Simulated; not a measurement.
Question: CsBr (CsCl type, Pm-3m) is relaxed with plane-wave PAW PBEsol. What lattice parameters of the conventional cell result?

Answer: a = 4.242 Å.

Question: Is it a metal or does it have a gap at this level?

Answer: A gap of 4.45 eV, direct.

Measured, for comparison: gap (eV) 7.30 [temperature not stated; as given in arXiv:cond-mat/9809176] against 4.45. The calculation is for a static lattice.

The PBEsol relaxation kept the symmetry of its start. Spin–orbit coupling is left out.

Potentials: the later of the program's two PAW sets.
